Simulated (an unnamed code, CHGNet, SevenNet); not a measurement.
Pyrite PtSb2: properties by level of theory

Reference values: lattice constant a 6.44 Å (measured, temperature not stated, no zero-point or thermal correction; as tabulated in Saeed et al. (2013), arXiv:1402.4256).

```json
[
 {"level (code)": "CHGNet 0.3.0 (CHGNet)", "lattice parameter a (Å)": "?", "formation enthalpy (eV/atom)": "-0.604"},
 {"level (code)": "CHGNet-r²SCAN (CHGNet)", "lattice parameter a (Å)": "6.502", "formation enthalpy (eV/atom)": "?"},
 {"level (code)": "SevenNet-l3i5 (SevenNet)", "lattice parameter a (Å)": "6.551", "formation enthalpy (eV/atom)": "?"},
 {"level (code)": "LDA (unnamed code)", "lattice parameter a (Å)": "?", "formation enthalpy (eV/atom)": "?"},
 {"level (code)": "HSE06 (unnamed code)", "lattice parameter a (Å)": "6.465", "formation enthalpy (eV/atom)": "-0.625"}
]
```

Some entries are withheld; supply them.


- CHGNet 0.3.0 (CHGNet), lattice parameter a (Å): 6.558
- CHGNet-r²SCAN (CHGNet), formation enthalpy (eV/atom): -0.497
- SevenNet-l3i5 (SevenNet), formation enthalpy (eV/atom): -0.487
- LDA (unnamed code), lattice parameter a (Å): 6.422
- LDA (unnamed code), formation enthalpy (eV/atom): -0.506

Machine-learned potentials (CHGNet 0.3.0, CHGNet-r²SCAN, SevenNet-l3i5) are trained on DFT data, which may include these solids.

Caveats: the energies of CHGNet 0.3.0 hold corrections fitted to measured formation enthalpies (CHGNet 0.3.0). The unnamed code's density-functional and Hartree–Fock values are scalar-relativistic unless marked +SOC, with PAW data made under PBE.
